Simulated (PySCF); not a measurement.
# SiH3Cl (chlorosilane): M06-2X/aug-cc-pVDZ

What is the energy change on altering one bond length of SiH3Cl (chlorosilane) at M06-2X/aug-cc-pVDZ? 

Program for the calculation: PySCF 2.14.0.

3 further runs of the same task are left out: 3 set aside as unsound or not needed. Runs told in other sessions of the task aren't counted.

**Measured values to compare with.**

From NIST CCCBDB, for the gas: dipole moment 1.31 D.

The runs below are set against these values where they give the same quantity.

## (1) The system as given

SiH3Cl has 5 atoms, charge 0, and is taken as a singlet. SMILES: `[SiH3]Cl`. The shape is that of a PBE0-D4/def2-TZVP optimisation.

Bond lengths: Si1–Cl2 2.054 Å, Si1–H3 1.481 Å, Si1–H4 1.481 Å, Si1–H5 1.481 Å. Angles: Cl2–Si1–H3 108.5°, Cl2–Si1–H4 108.5°, Cl2–Si1–H5 108.5°, H3–Si1–H4 110.4°, H3–Si1–H5 110.4°, H4–Si1–H5 110.4°.

## (2) A single-point energy at M06-2X/aug-cc-pVDZ

The input, run.py:

```python
from pyscf import gto, dft

molecule = gto.M(
    atom='''
Si    -0.211649     0.035149    -0.058393
Cl     3.473884    -0.970374     0.623421
H     -1.796941    -0.922753     2.039203
H     -1.010437    -1.106813    -2.484801
H     -0.360560     2.825896    -0.197854
''',
    max_memory=1860,
    basis='aug-cc-pvdz',
    unit='bohr',
    verbose=4,
)

calc0 = dft.RKS(molecule)
calc0.xc = 'm06-2x'
calc0.grids.level = 5
calc0.conv_tol = 1e-10
calc0.kernel()
if not calc0.converged:
    calc0 = calc0.newton().run(calc0.mo_coeff, calc0.mo_occ)

e_final = calc0.e_tot
print('Final energy', e_final)
```

Command:

```sh
$ OMP_NUM_THREADS=1 python run.py
```

Log:

```text
PySCF version 2.14.0

[INPUT] num. atoms = 5
[INPUT] num. electrons = 34
[INPUT] charge = 0
[INPUT] spin (= nelec alpha-beta = 2S) = 0
[INPUT] symmetry False subgroup None
[INPUT] Mole.unit = bohr
[INPUT] Symbol           X                Y                Z      unit          X                Y                Z       unit  Magmom
[INPUT]  1 Si    -0.111999827514   0.018600049787  -0.030900244877 AA   -0.211649000000   0.035149000000  -0.058393000000 Bohr   0.0
[INPUT]  2 Cl     1.838300246180  -0.513499806869   0.329900186009 AA    3.473884000000  -0.970374000000   0.623421000000 Bohr   0.0
[INPUT]  3 H     -0.950900226568  -0.488299858908   1.079099756040 AA   -1.796941000000  -0.922753000000   2.039203000000 Bohr   0.0
[INPUT]  4 H     -0.534700233470  -0.585700216350  -1.314900062871 AA   -1.010437000000  -1.106813000000  -2.484801000000 Bohr   0.0
[INPUT]  5 H     -0.190800135169   1.495399763630  -0.104699827889 AA   -0.360560000000   2.825896000000  -0.197854000000 Bohr   0.0

nuclear repulsion = 86.3372142270091
number of shells = 31
number of NR pGTOs = 133
number of NR cGTOs = 81
basis = aug-cc-pvdz
ecp = {}

******** <class 'pyscf.dft.rks.RKS'> ********
method = RKS
initial guess = minao
damping factor = 0
level_shift factor = 0
DIIS = <class 'pyscf.scf.diis.CDIIS'>
diis_start_cycle = 1
diis_space = 8
diis_damp = 0
SCF conv_tol = 1e-10
SCF conv_tol_grad = None
SCF max_cycles = 50
direct_scf = True
direct_scf_tol = 1e-13
XC library pyscf.dft.libxc version 7.0.0
    S. Lehtola, C. Steigemann, M. J.T. Oliveira, and M. A.L. Marques.,  SoftwareX 7, 1–5 (2018)
XC functionals = m06-2x
    Y. Zhao and D. G. Truhlar.,  Theor. Chem. Acc. 120, 215 (2008)
    Y. Zhao and D. G. Truhlar.,  Theor. Chem. Acc. 120, 215 (2008)
radial grids:
    Treutler-Ahlrichs [JCP 102, 346 (1995); DOI:10.1063/1.469408] (M4) radial grids

becke partition: Becke, JCP 88, 2547 (1988); DOI:10.1063/1.454033
pruning grids: <function nwchem_prune>
grids dens level: 5
symmetrized grids: False
atomic radii adjust function: <function treutler_atomic_radii_adjust>
small_rho_cutoff = 0
Set gradient conv threshold to 1e-05
Initial guess from minao.
tot grids = 157224
init E= -751.424169059503
  HOMO = -0.361096982850206  LUMO = -0.0267728906419329  gap/eV = 9.09742
cycle= 1 E= -751.465201975005  delta_E= -0.041  |g|= 0.229  |ddm|= 1.63
  HOMO = -0.357204856566951  LUMO = -0.00905813973678748  gap/eV = 9.47355
cycle= 2 E= -751.472937157705  delta_E= -0.00774  |g|= 0.185  |ddm|= 0.449
  HOMO = -0.378867208289006  LUMO = -0.00116776345449449  gap/eV = 10.27773
cycle= 3 E= -751.483754331067  delta_E= -0.0108  |g|= 0.0126  |ddm|= 0.207
  HOMO = -0.376255463203485  LUMO = 0.000178302123851702  gap/eV = 10.24328
cycle= 4 E= -751.483819385443  delta_E= -6.51e-05  |g|= 0.00293  |ddm|= 0.0504
  HOMO = -0.376986140230991  LUMO = -9.1095546565721e-05  gap/eV = 10.25584
cycle= 5 E= -751.483822607775  delta_E= -3.22e-06  |g|= 0.00047  |ddm|= 0.00829
  HOMO = -0.376851389042067  LUMO = -7.84615956080524e-05  gap/eV = 10.25251
cycle= 6 E= -751.483822680513  delta_E= -7.27e-08  |g|= 0.000168  |ddm|= 0.00147
  HOMO = -0.376876421963631  LUMO = -8.53837448754395e-05  gap/eV = 10.25301
cycle= 7 E= -751.483822689566  delta_E= -9.05e-09  |g|= 1.37e-05  |ddm|= 0.000277
  HOMO = -0.376875535847936  LUMO = -8.45930077903846e-05  gap/eV = 10.25300
cycle= 8 E= -751.483822689693  delta_E= -1.28e-10  |g|= 1.33e-06  |ddm|= 4.32e-05
  HOMO = -0.376875759231759  LUMO = -8.47597859188987e-05  gap/eV = 10.25301
cycle= 9 E= -751.483822689694  delta_E= -2.27e-13  |g|= 1.44e-07  |ddm|= 6.19e-06
  HOMO = -0.376875765881653  LUMO = -8.474955156963e-05  gap/eV = 10.25301
Extra cycle  E= -751.483822689694  delta_E=    0  |g|= 7.02e-08  |ddm|= 4.33e-07
converged SCF energy = -751.483822689694
Final energy -751.4838226896936
```

It took 16 s on 1 thread of Arm Neoverse V2, shared host; peak memory 0.42 GiB.

## (3) The distorted shape at the same level

The input, mol.xyz:

```xyz
5
ClH3Si
Si    -0.017442    -1.753530     0.057658
Cl     1.932858    -2.285630     0.418458
H     -0.856342    -2.260430     1.167658
H     -0.440142    -2.357830    -1.226342
H     -0.190800     1.495400    -0.104700
```

The input, calc.py:

```python
from pyscf import gto, dft

mol = gto.M(
    atom='mol.xyz',
    basis='aug-cc-pvdz',
    max_memory=1860,
    verbose=3,
)

myscf = dft.RKS(mol)
myscf.xc = 'm06-2x'
myscf.conv_tol = 1e-10
myscf.grids.level = 5
myscf.kernel()
if not myscf.converged:
    myscf = myscf.newton().run(myscf.mo_coeff, myscf.mo_occ)

energy = myscf.e_tot
print(f'total energy: {energy:.8f} hartree')
```

Command:

```sh
$ OMP_NUM_THREADS=1 python calc.py
```

Log:

```text
converged SCF energy = -751.311013417367
total energy: -751.31101342 hartree
```

Wall time 17 s (1 thread of Arm Neoverse V2, shared host); peak memory 0.41 GiB.

## (4) What came out

At M06-2X/aug-cc-pVDZ:

| quantity | value |
| --- | --- |
| first shape: total energy | -751.48382 Eh |
| first shape: dipole moment | 1.47 D |
| first shape: HOMO energy | -10.26 eV |
| first shape: LUMO energy | 0.00 eV |
| first shape: HOMO–LUMO gap | 10.25 eV |
| distorted shape: total energy | -751.31101 Eh |
| distorted shape: dipole moment | 2.56 D |
| distorted shape: HOMO energy | -7.44 eV |
| distorted shape: LUMO energy | -3.37 eV |
| distorted shape: HOMO–LUMO gap | 4.06 eV |
| energy change with the Si1–H5 bond stretched from 1.481 to 3.258 Å | 4.702 eV |

With the Si1–H5 bond stretched from 1.481 to 3.258 Å the energy rises by 4.70 eV (454 kJ/mol). The first shape isn't relaxed at this level, so the change isn't measured from a minimum. A restricted reference can't describe the breaking bond well at this length. Mulliken charges (first shape) run from -0.35 on Cl2 to +0.18 on H3; in a basis this large or diffuse they mean little. The measured dipole moment is 1.31 D (NIST CCCBDB); the computed value is 0.16 D (12 %) too high. Mulliken charges (distorted shape) run from -0.27 on Cl2 to +0.20 on H3; in a basis this large or diffuse they mean little.
